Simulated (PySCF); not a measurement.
**OF2 (oxygen difluoride) at HF/cc-pVQZ**

Aim: the vertical ionisation energy of OF2 (oxygen difluoride) at HF/cc-pVQZ, from 2 runs. 

Program for the calculation: PySCF 2.14.0.

**Measured values to compare with.**

NIST CCCBDB quotes, for the gas: dipole moment 0.3 D.

The runs below are set against these values where they give the same quantity.

## (1) Starting point

The species is OF2 (3 atoms), meant as a singlet with charge 0. As SMILES, `FOF`. Geometry: relaxed at PBE0-D4/def2-TZVP.

Bond lengths: F1–O2 1.381 Å, O2–F3 1.381 Å. Angles: F1–O2–F3 103.9°.

## (2) A single-point energy at HF/cc-pVQZ

calc.py

```python
from pyscf import gto, scf

mol = gto.Mole()
mol.atom = '''
F    0.953290  -0.339960   0.488270
O    0.000520   0.563910   0.062040
F   -0.953810  -0.223960  -0.550310
'''
mol.charge = 0
mol.basis = 'cc-pvqz'
mol.verbose = 3
mol.max_memory = 1860
mol.build()

calc0 = scf.RHF(mol)
calc0.conv_tol = 1e-10
calc0.kernel()
if not calc0.converged:
    calc0 = calc0.newton().run(calc0.mo_coeff, calc0.mo_occ)

e_final = calc0.e_tot
print('E(%s) = %.9f' % ('HF', e_final))
```

Run with:

```bash
$ OMP_NUM_THREADS=1 python calc.py
```

Output:

```text
converged SCF energy = -273.584641854802
E(HF) = -273.584641855
```

It took 12 s on 1 thread of Arm Neoverse V2, shared host; peak memory 0.83 GiB.

## (3) The doublet cation at the same level

mol.xyz

```xyz
3
F2O
F      0.953290    -0.339960     0.488270
O      0.000520     0.563910     0.062040
F     -0.953810    -0.223960    -0.550310
```

job.py

```python
from pyscf import gto

mol = gto.Mole()
mol.atom = 'mol.xyz'
mol.verbose = 3
mol.charge = 1
mol.spin = 1
mol.basis = 'cc-pvqz'
mol.max_memory = 1860
mol.build()

mf = mol.UHF()
mf.conv_tol = 1e-10
mf.kernel()
if not mf.converged:
    mf = mf.newton().run(mf.mo_coeff, mf.mo_occ)

energy = mf.e_tot
print('Final energy', energy)
```

Run with:

```bash
$ OMP_NUM_THREADS=1 python job.py
```

Output:

```text
converged SCF energy = -273.126208394283  <S^2> = 1.1005064  2S+1 = 2.3242258
Final energy -273.1262083942834
```

Run time: 22 s. Hardware: 1 thread of Arm Neoverse V2, shared host; peak memory 0.85 GiB.

## (4) Results

Level: HF/cc-pVQZ.

```
                                          quantity          value
                         singlet OF2: total energy  -273.58464 Eh
                        singlet OF2: dipole moment         0.38 D
                          singlet OF2: HOMO energy      -15.58 eV
                          singlet OF2: LUMO energy        3.96 eV
                        singlet OF2: HOMO–LUMO gap       19.54 eV
                      doublet cation: total energy  -273.12621 Eh
doublet cation: HOMO energy (highest over α and β)      -28.37 eV
 doublet cation: LUMO energy (lowest over α and β)       -9.25 eV
                              doublet cation: ⟨S²⟩          1.101
vertical ionisation energy (to the doublet cation)      12.475 eV
```

The vertical ionisation energy comes to 12.47 eV (1204 kJ/mol). The negative HOMO energy of the first species, 15.58 eV, lies 3.11 eV above that difference. Mulliken charges (singlet OF2) run from -0.10 on F1 to +0.20 on O2; in a basis this large or diffuse they mean little. At HF/cc-pVQZ: The measured dipole moment is 0.30 D (NIST CCCBDB); the computed value is 0.08 D (26 %) too high. ⟨S²⟩ (doublet cation) is 1.10 where a pure doublet has 0.75: the reference is spin-contaminated. Mulliken charges (doublet cation) run from +0.18 on F1 to +0.64 on O2; in a basis this large or diffuse they mean little.
